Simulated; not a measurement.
ZrS₂ (CdI2 type, P-3m1), PBE in a plane-wave PAW code, all energies at zero smearing, with the estimated change up to a 700 eV cutoff added, with one set of potentials and settings (totals compare only within such a set). Cell of 3 atoms (1 Zr, 2 S): -5992.654 eV.

```csv
element,reference phase,E (eV/atom)
Zr,"P6_3/mmc, 2 atoms in the cell",-4183.8362
S,"Fddd, 32 atoms in the cell",-902.0599
```

Formation energy per atom, worked out: (-5992.654 − 1×(-4183.8362) − 2×(-902.0599))/3 = -1.566 eV/atom (-151 kJ per mol of atoms), at 0 K, without zero-point energy or fitted corrections.

Measured, for comparison: ΔH_f (eV/atom) -1.96 [room temperature; 298 K; as given in Yubo Zhang, Daniil A. Kitchaev, Julia Yang et al., npj Computational Materials (2018), doi:10.1038/s41524-018-0065-z] against -1.57. The calculation is for a static lattice.

The PBE relaxation kept the symmetry of its start. No spin polarisation was allowed. The volume lies over 15 % above that of the usual cell of this phase: another minimum, or an error of the functional. A crystal of weakly bound layers computed without a dispersion correction: the cell and the soft elastic constants depend strongly on that. The references are the lowest solids computed at this level, not always the standard phases.

Potentials: the later of the program's two PAW sets.
